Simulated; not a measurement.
# NH (singlet): correlated methods under varied settings

What do other methods and options give for NH (singlet) at this geometry, and how long do they take?

Method: the settings change from run to run; program: unnamed code, Gaussian basis.

21 further runs of the same task are left out: 9 that didn't finish, 12 set aside as unsound or not needed.

### Step 1. What is computed

The geometry is a PBE0/def2-TZVP stationary point (not a proven minimum) of the parent state, kept for this charge and spin.

2 atoms, charge 0, spin multiplicity 1.

Atoms are counted from 1 here; the program's logs count them from 0.

Bond lengths: N1–H2 1.040 Å.

### Step 2. HF/def2-mTZVP

in.yaml

```yaml
crystal:
  periodic: [false, false, false]
  atoms:
    - {symbol: N, position_ang: [0.000000, 0.000000, 0.000000]}
    - {symbol: H, position_ang: [0.000000, 0.000000, 1.039652]}
basis:
  gaussian: {orbitals: def2-mTZVP, fitting: {mean_field: def2-universal-jkfit}}
magnetization: {spin_polarized: false}
hamiltonian: {xc: hf}
output: {forces: true, orbitals: {seedname: orbitals}}
```

The run is started by

```bash
dft run in.yaml --threads 1 --pin off --events-out ev --progress --plain --max-ram 2393MiB
```

The program printed:

```text
Functional definition: HF
  name "HF"
  cite "Fock, Z. Phys. 61, 126 (1930) doi:10.1007/BF01340294"
  parent pbe
  exchange = exact_x
  correlation = 0
95 factors; integrals over basis functions are off by at most 4.1e-1 eV
mean field evaluation 1: about -1492.8637 eV, gradient 8.8e0 eV
mean field evaluation 2: about -1493.0829 eV, gradient 1.8e0 eV
mean field evaluation 4: about -1493.0970 eV, gradient 7.2e-2 eV
mean field evaluation 8: about -1493.0971 eV, gradient 3.6e-5 eV
mean field -1493.09705780 eV, -54.8703048166 hartree, gradient 3.6e-5 eV, S^2 0.000000; 0 other end points of the search recorded, 0 dependent functions left out
the calculation of the forces begins
reference -1493.09705780 eV, -54.8703048166 hartree; 4, 4 occupied and 18, 18 virtual orbitals, 95 factors
Total energy: -1493.09705780 eV, -54.8703048166 hartree
Atom 0 at     0.000000     0.000000     0.000000 Å, force     0.000000     0.000000     0.770906 eV/Å
Atom 1 at     0.000000     0.000000     1.039652 Å, force    -0.000000    -0.000000    -0.770906 eV/Å
Dipole moment:     0.000000     0.000000     0.380508 e Å
```

Wall time 0.09 s (1 thread of Arm Neoverse V2, shared host).

### Step 3. MP2 on RHF/cc-pVTZ-DK

in.yaml

```yaml
crystal:
  periodic: [false, false, false]
  atoms:
    - {symbol: N, position_ang: [0.000000, 0.000000, 0.000000]}
    - {symbol: H, position_ang: [0.000000, 0.000000, 1.039652]}
basis:
  gaussian: {orbitals: cc-pVTZ-DK}
magnetization: {spin_polarized: false}
correlation: {method: mp2, electrons: valence}
accuracy: high
output: {forces: true}
```

Launched as before.

The program printed:

```text
Functional definition: HF
  name "HF"
  cite "Fock, Z. Phys. 61, 126 (1930) doi:10.1007/BF01340294"
  parent pbe
  exchange = exact_x
  correlation = 0
594 factors; integrals over basis functions are off by at most 2.9e-9 eV
mean field evaluation 1: about -1493.7637 eV, gradient 9.5e0 eV
mean field evaluation 2: about -1493.7639 eV, gradient 9.5e0 eV
mean field evaluation 4: about -1493.9946 eV, gradient 4.6e-1 eV
mean field evaluation 8: about -1493.9955 eV, gradient 1.4e-4 eV
mean field evaluation 16: about -1493.9955 eV, gradient 2.2e-2 eV
mean field -1493.99546073 eV, -54.9033205154 hartree, gradient 2.0e-8 eV, S^2 0.000000; 2 other end points of the search recorded, 0 dependent functions left out; unrestricted orbitals would lower it
mean field evaluation 32: about -1496.0596 eV, gradient 2.4e-1 eV
unrestricted determinant -1496.06024227 eV, -54.9791998375 hartree, S^2 1.0106
1 core orbitals not correlated: weight in the atoms' cores, before any rotation towards them, 1.000 or more for the frozen orbitals, at most 0.000 for the correlated occupied ones
reference -1493.99546073 eV, -54.9033205154 hartree; 3, 3 occupied and 40, 40 virtual orbitals, 594 factors
second order -4.28707181 eV of doubles, -0.00000000 eV of singles
the calculation of the forces begins
Total energy: -1498.28253254 eV, -55.0608674984 hartree
Relativity: scalar
Atom 0 at     0.000000     0.000000     0.000000 Å, force    -0.000000    -0.000000     0.351414 eV/Å
Atom 1 at     0.000000     0.000000     1.039652 Å, force     0.000000     0.000000    -0.351414 eV/Å
Dipole moment:     0.000000     0.000000     0.330262 e Å
```

Wall time 0.42 s (1 thread of Arm Neoverse V2, shared host).

### Step 4. MP2 on UHF/cc-pVDZ

in.yaml

```yaml
crystal:
  periodic: [false, false, false]
  atoms:
    - {symbol: N, position_ang: [0.000000, 0.000000, 0.000000]}
    - {symbol: H, position_ang: [0.000000, 0.000000, 1.039652]}
basis:
  gaussian: {orbitals: cc-pVDZ, point_charges: [{charge: -1.00, position_ang: [3.885, 0.627, -0.694]}]}
magnetization: {spin_polarized: true, initial_magnetization: 0}
hamiltonian: {pseudopotentials: {relativity: scalar}}
correlation: {method: mp2, electrons: all}
output: {forces: true}
```

The command is unchanged.

The program printed:

```text
Functional definition: HF
  name "HF"
  cite "Fock, Z. Phys. 61, 126 (1930) doi:10.1007/BF01340294"
  parent pbe
  exchange = exact_x
  correlation = 0
182 factors; integrals over basis functions are off by at most 5.9e-4 eV
mean field evaluation 1: about -1493.3524 eV, gradient 5.9e0 eV
mean field evaluation 2: about -1493.3523 eV, gradient 5.9e0 eV
mean field evaluation 4: about -1493.5524 eV, gradient 2.5e-1 eV
mean field evaluation 8: about -1493.5530 eV, gradient 7.2e-3 eV
mean field evaluation 16: about -1493.5867 eV, gradient 5.3e-1 eV
mean field evaluation 32: about -1495.5193 eV, gradient 1.4e-9 eV
mean field evaluation 64: about -1495.4973 eV, gradient 1.4e0 eV
mean field -1495.51931924 eV, -54.9593212826 hartree, gradient 1.4e-9 eV, S^2 1.006521; 8 other end points of the search recorded, 0 dependent functions left out
reference -1495.51931924 eV, -54.9593212826 hartree; 4, 4 occupied and 15, 15 virtual orbitals, 182 factors
second order -2.87545544 eV of doubles, -0.00000000 eV of singles
the calculation of the forces begins
Total energy: -1498.39477468 eV, -55.0649923210 hartree
Relativity: scalar
Atom 0 at     0.000000     0.000000     0.000000 Å, force    -0.261790    -0.042250    -0.227746 eV/Å
Atom 1 at     0.000000     0.000000     1.039652 Å, force     0.239571     0.038664     0.167604 eV/Å
Dipole moment:     0.038094     0.006148     0.312098 e Å
```

Wall time 0.18 s (1 thread of Arm Neoverse V2, shared host).

From the report: ⟨S²⟩ of the determinant 1.007 (pure singlet: 0.00). The determinant is far from a pure spin state, so its energy mixes those of several spin states (harmless only where they are near-degenerate, as at dissociation).

### Step 5. MP2 on RHF/aug-cc-pVDZ

in.yaml

```yaml
crystal:
  periodic: [false, false, false]
  atoms:
    - {symbol: N, position_ang: [0.000000, 0.000000, 0.000000]}
    - {symbol: H, position_ang: [0.000000, 0.000000, 1.039652]}
basis:
  gaussian: {orbitals: aug-cc-pVDZ}
magnetization: {spin_polarized: false}
correlation: {method: mp2, electrons: all}
```

Launched as before.

The program printed:

```text
Functional definition: HF
  name "HF"
  cite "Fock, Z. Phys. 61, 126 (1930) doi:10.1007/BF01340294"
  parent pbe
  exchange = exact_x
  correlation = 0
315 factors; integrals over basis functions are off by at most 9.1e-4 eV
mean field evaluation 1: about -1492.7428 eV, gradient 8.3e0 eV
mean field evaluation 2: about -1492.7427 eV, gradient 8.3e0 eV
mean field evaluation 4: about -1492.9692 eV, gradient 4.8e-1 eV
mean field evaluation 8: about -1492.9702 eV, gradient 6.9e-5 eV
mean field evaluation 16: about -1492.9702 eV, gradient 9.8e-5 eV
mean field -1492.97022818 eV, -54.8656439139 hartree, gradient 5.1e-7 eV, S^2 0.000000; 2 other end points of the search recorded, 0 dependent functions left out; unrestricted orbitals would lower it
unrestricted determinant -1494.99143961 eV, -54.9399220639 hartree, S^2 1.0105
reference -1492.97022818 eV, -54.8656439139 hartree; 4, 4 occupied and 28, 28 virtual orbitals, 315 factors
second order -3.55555329 eV of doubles, -0.00000000 eV of singles
Total energy: -1496.52578147 eV, -54.9963080875 hartree
```

Wall time 0.12 s (1 thread of Arm Neoverse V2, shared host).

### Step 6. BCCD(T) on RHF/pcseg-2

Edit in.yaml of step 5 so:

```diff
@@ -6,4 +6,4 @@
 basis:
-  gaussian: {orbitals: aug-cc-pVDZ}
+  gaussian: {orbitals: pcseg-2}
 magnetization: {spin_polarized: false}
-correlation: {method: mp2, electrons: all}
+correlation: {method: bccd_t, electrons: outside_noble_gas}
```

Launched as before.

The program printed:

```text
Functional definition: HF
  name "HF"
  cite "Fock, Z. Phys. 61, 126 (1930) doi:10.1007/BF01340294"
  parent pbe
  exchange = exact_x
  correlation = 0
260 factors; integrals over basis functions are off by at most 9.5e-4 eV
mean field evaluation 1: about -1492.9638 eV, gradient 9.3e0 eV
mean field evaluation 2: about -1492.9635 eV, gradient 9.3e0 eV
mean field evaluation 4: about -1493.2012 eV, gradient 4.9e-1 eV
mean field evaluation 8: about -1493.2022 eV, gradient 2.2e-4 eV
mean field evaluation 16: about -1490.5151 eV, gradient 2.6e1 eV
mean field evaluation 32: about -1493.2022 eV, gradient 2.5e-3 eV
mean field -1493.20219183 eV, -54.8741684211 hartree, gradient 2.1e-6 eV, S^2 0.000000; 2 other end points of the search recorded, 0 dependent functions left out; unrestricted orbitals would lower it
mean field evaluation 64: about -1493.2022 eV, gradient 4.4e-5 eV
unrestricted determinant -1495.24114691 eV, -54.9490986381 hartree, S^2 1.0098
1 core orbitals not correlated: weight in the atoms' cores, before any rotation towards them, 1.000 or more for the frozen orbitals, at most 0.000 for the correlated occupied ones
reference -1493.20219183 eV, -54.8741684211 hartree; 3, 3 occupied and 40, 40 virtual orbitals, 260 factors
second order -4.20276172 eV of doubles, -0.00000000 eV of singles
cycle   1  -4.66099717 eV  change   -4.6e-1 eV  update   4.8e-2
cycle   2  -4.86504612 eV  change   -2.0e-1 eV  update   2.7e-2
cycle   3  -4.90157637 eV  change   -3.7e-2 eV  update   1.7e-2
cycle   4  -4.92497607 eV  change   -2.3e-2 eV  update   1.3e-2
cycle   5  -4.96158947 eV  change   -3.7e-2 eV  update   1.0e-2
cycle   6  -4.98227207 eV  change   -2.1e-2 eV  update   5.8e-3
cycle   7  -4.99059595 eV  change   -8.3e-3 eV  update   2.7e-3
cycle   8  -4.99138252 eV  change   -7.9e-4 eV  update   9.9e-4
cycle   9  -4.99155063 eV  change   -1.7e-4 eV  update   2.5e-4
cycle  10  -4.99171634 eV  change   -1.7e-4 eV  update   6.6e-5
cycle  11  -4.99168895 eV  change    2.7e-5 eV  update   1.6e-5
cycle  12  -4.99168791 eV  change    1.0e-6 eV  update   4.3e-6
perturbative correction -0.23327248 eV, -0.0085726054 hartree
Total energy: -1498.42715222 eV, -55.0661821738 hartree
```

It took 0.45 s on 1 thread of Arm Neoverse V2, shared host.

From the report: correlation -5.2250 eV; largest double amplitude 0.27.

### Step 7. BCCD(T)/def2-SVPD

in.yaml

```yaml
crystal:
  periodic: [false, false, false]
  atoms:
    - {symbol: N, position_ang: [0.000000, 0.000000, 0.000000]}
    - {symbol: H, position_ang: [0.000000, 0.000000, 1.039652]}
basis:
  gaussian: {orbitals: def2-SVPD}
magnetization: {spin_polarized: true, initial_magnetization: 0}
hamiltonian: {xc: {name: PBE0}}
correlation: {method: bccd_t, electrons: outside_noble_gas, diis_vectors: 1}
accuracy: high
scf: {lower_state_search: full}
```

The command is unchanged.

The program printed:

```text
Functional definition: PBE0
  name "PBE0"
  cite "Adamo & Barone, J. Chem. Phys. 110, 6158 (1999) doi:10.1063/1.478522"
  cite "Perdew, Burke & Ernzerhof, Phys. Rev. Lett. 77, 3865 (1996) doi:10.1103/PhysRevLett.77.3865"
  parent pbe
  parameter a = 0.25
  parameter kappa = 0.804
  parameter beta = 0.06672455060314922
  exchange = (1 - a)*pbe_x(kappa = kappa, mu = beta*pi^2/3) + a*exact_x
  correlation = pbe_c(beta = beta)
504 factors; integrals over basis functions are off by at most 3.4e-9 eV
mean field evaluation 1: about -1496.8953 eV, gradient 9.5e0 eV
mean field evaluation 2: about -1496.8912 eV, gradient 9.6e0 eV
mean field evaluation 4: about -1497.3370 eV, gradient 1.9e-1 eV
mean field evaluation 8: about -1497.3367 eV, gradient 8.7e-4 eV
mean field evaluation 16: about -1497.3367 eV, gradient 5.1e-9 eV
mean field evaluation 32: about -1499.1744 eV, gradient 8.5e-9 eV
mean field evaluation 64: about -1499.1744 eV, gradient 4.8e-5 eV
mean field -1499.17439504 eV, -55.0936428407 hartree, gradient 2.4e-8 eV, S^2 1.004242; 6 other end points of the search recorded, 0 dependent functions left out
1 core orbitals not correlated: weight in the atoms' cores, before any rotation towards them, 1.000 or more for the frozen orbitals, at most 0.000 for the correlated occupied ones
reference -1493.42556758 eV, -54.8823773285 hartree; 3, 3 occupied and 24, 24 virtual orbitals, 504 factors
second order -3.08253067 eV of doubles, -0.05812619 eV of singles
cycle   1  -3.52513977 eV  change   -3.8e-1 eV  update   4.2e-2
cycle   2  -3.67142161 eV  change   -1.5e-1 eV  update   2.5e-2
cycle   3  -3.72260715 eV  change   -5.1e-2 eV  update   2.0e-2
cycle   4  -3.77975404 eV  change   -5.7e-2 eV  update   1.8e-2
cycle   5  -3.88078875 eV  change   -1.0e-1 eV  update   1.4e-2
cycle   6  -3.93328047 eV  change   -5.2e-2 eV  update   7.9e-3
cycle   7  -3.94639386 eV  change   -1.3e-2 eV  update   3.8e-3
cycle   8  -3.95051676 eV  change   -4.1e-3 eV  update   2.0e-3
cycle   9  -3.95029125 eV  change    2.3e-4 eV  update   1.2e-3
cycle  10  -3.94963104 eV  change    6.6e-4 eV  update   8.6e-4
cycle  11  -3.94858697 eV  change    1.0e-3 eV  update   7.2e-4
cycle  12  -3.94741658 eV  change    1.2e-3 eV  update   6.2e-4
cycle  13  -3.94544090 eV  change    2.0e-3 eV  update   5.4e-4
cycle  14  -3.94324193 eV  change    2.2e-3 eV  update   4.1e-4
cycle  15  -3.94171533 eV  change    1.5e-3 eV  update   2.5e-4
cycle  16  -3.94111572 eV  change    6.0e-4 eV  update   1.4e-4
cycle  17  -3.94096457 eV  change    1.5e-4 eV  update   7.5e-5
cycle  18  -3.94096424 eV  change    3.3e-7 eV  update   4.8e-5
cycle  19  -3.94099078 eV  change   -2.7e-5 eV  update   3.7e-5
cycle  20  -3.94103672 eV  change   -4.6e-5 eV  update   3.1e-5
cycle  21  -3.94109812 eV  change   -6.1e-5 eV  update   2.7e-5
cycle  22  -3.94118813 eV  change   -9.0e-5 eV  update   2.3e-5
cycle  23  -3.94128733 eV  change   -9.9e-5 eV  update   1.7e-5
cycle  24  -3.94134537 eV  change   -5.8e-5 eV  update   1.0e-5
cycle  25  -3.94136642 eV  change   -2.1e-5 eV  update   5.4e-6
cycle  26  -3.94137161 eV  change   -5.2e-6 eV  update   3.0e-6
cycle  27  -3.94137144 eV  change    1.6e-7 eV  update   2.0e-6
cycle  28  -3.94137048 eV  change    9.7e-7 eV  update   1.5e-6
cycle  29  -3.94136887 eV  change    1.6e-6 eV  update   1.3e-6
cycle  30  -3.94136546 eV  change    3.4e-6 eV  update   1.2e-6
cycle  31  -3.94135988 eV  change    5.6e-6 eV  update   9.7e-7
cycle  32  -3.94135660 eV  change    3.3e-6 eV  update   5.9e-7
cycle  33  -3.94135520 eV  change    1.4e-6 eV  update   3.6e-7
cycle  34  -3.94135421 eV  change    9.8e-7 eV  update   2.2e-7
cycle  35  -3.94135399 eV  change    2.2e-7 eV  update   8.9e-8
cycle  36  -3.94135402 eV  change   -3.4e-8 eV  update   4.8e-8
cycle  37  -3.94135404 eV  change   -1.8e-8 eV  update   3.6e-8
cycle  38  -3.94135403 eV  change    1.0e-8 eV  update   2.2e-8
cycle  39  -3.94135388 eV  change    1.5e-7 eV  update   5.9e-8
cycle  40  -3.94135382 eV  change    6.4e-8 eV  update   3.1e-8
cycle  41  -3.94135378 eV  change    3.7e-8 eV  update   2.0e-8
cycle  42  -3.94135374 eV  change    3.6e-8 eV  update   1.6e-8
cycle  43  -3.94135369 eV  change    5.1e-8 eV  update   1.3e-8
cycle  44  -3.94135363 eV  change    5.8e-8 eV  update   9.1e-9
cycle  45  -3.94135360 eV  change    3.2e-8 eV  update   4.9e-9
cycle  46  -3.94135359 eV  change    1.1e-8 eV  update   2.5e-9
cycle  47  -3.94135359 eV  change    2.6e-9 eV  update   1.5e-9
cycle  48  -3.94135359 eV  change   6.9e-11 eV  update   1.2e-9
cycle  49  -3.94135359 eV  change  -7.7e-10 eV  update   1.0e-9
cycle  50  -3.94135359 eV  change   -1.8e-9 eV  update  9.3e-10
cycle  51  -3.94135359 eV  change   -3.2e-9 eV  update  7.9e-10
cycle  52  -3.94135360 eV  change   -3.6e-9 eV  update  5.7e-10
cycle  53  -3.94135360 eV  change   -2.1e-9 eV  update  3.3e-10
cycle  54  -3.94135360 eV  change  -8.2e-10 eV  update  1.8e-10
cycle  55  -3.94135360 eV  change  -2.2e-10 eV  update  1.2e-10
cycle  56  -3.94135360 eV  change  -3.2e-11 eV  update  9.6e-11
cycle  57  -3.94135360 eV  change   5.3e-11 eV  update  8.4e-11
cycle  58  -3.94135360 eV  change   1.2e-10 eV  update  7.5e-11
cycle  59  -3.94135360 eV  change   2.3e-10 eV  update  6.5e-11
cycle  60  -3.94135360 eV  change   2.9e-10 eV  update  5.0e-11
perturbative correction -0.27645913 eV, -0.0101596856 hartree
WARN: the results are in doubt because among natural orbitals full CI differs from the method by +1.977 eV
Total energy: -1497.64338031 eV, -55.0373790873 hartree
In doubt: among natural orbitals full CI differs from the method by +1.977 eV
```

Wall time 3 s (1 thread of Arm Neoverse V2, shared host).

From the report: ⟨S²⟩ of the determinant 1.004 (pure singlet: 0.00); correlation -4.2178 eV; largest double amplitude 0.30. The determinant is far from a pure spin state, so its energy mixes those of several spin states (harmless only where they are near-degenerate, as at dissociation). The program marks this result as in doubt; its last lines say why.

### Step 8. CASSCF(2,5)/aug-cc-pVDZ

in.yaml

```yaml
crystal:
  periodic: [false, false, false]
  atoms:
    - {symbol: N, position_ang: [0.000000, 0.000000, 0.000000]}
    - {symbol: H, position_ang: [0.000000, 0.000000, 1.039652]}
basis:
  gaussian: {orbitals: aug-cc-pVDZ, fitting: {mean_field: def2-universal-jkfit}}
correlation: {active_space: {window: {electrons: 2, orbitals: 5}, states: [{multiplicity: 1, weights: [1, 1, 1]}]}}
accuracy: high
```

Same command.

The program printed:

```text
Functional definition: HF
  name "HF"
  cite "Fock, Z. Phys. 61, 126 (1930) doi:10.1007/BF01340294"
  parent pbe
  exchange = exact_x
  correlation = 0
95 factors; integrals over basis functions are off by at most 2.5e-1 eV
mean field evaluation 1: about -1492.7428 eV, gradient 8.3e0 eV
mean field evaluation 2: about -1492.9543 eV, gradient 1.7e0 eV
mean field evaluation 4: about -1492.9700 eV, gradient 8.8e-2 eV
mean field evaluation 8: about -1492.9268 eV, gradient 3.1e0 eV
mean field -1492.97005137 eV, -54.8656374163 hartree, gradient 2.9e-8 eV, S^2 0.000000; 2 other end points of the search recorded, 0 dependent functions left out
reference -1492.97005137 eV, -54.8656374163 hartree; 4, 4 occupied and 28, 28 virtual orbitals, 95 factors
state -1494.10374686 eV, -54.9072999572 hartree
state -1494.07041253 eV, -54.9060749430 hartree
state -1492.56951920 eV, -54.8509181308 hartree
Total energy: -1493.58122620 eV, -54.8880976770 hartree
```

It took 0.21 s on 1 thread of Arm Neoverse V2, shared host.

From the report: 25 determinants; active occupations (of the averaged states) 0.99, 0.99, 0.01, 0.01, 0.00.

(Continued in part 2 of 2.)
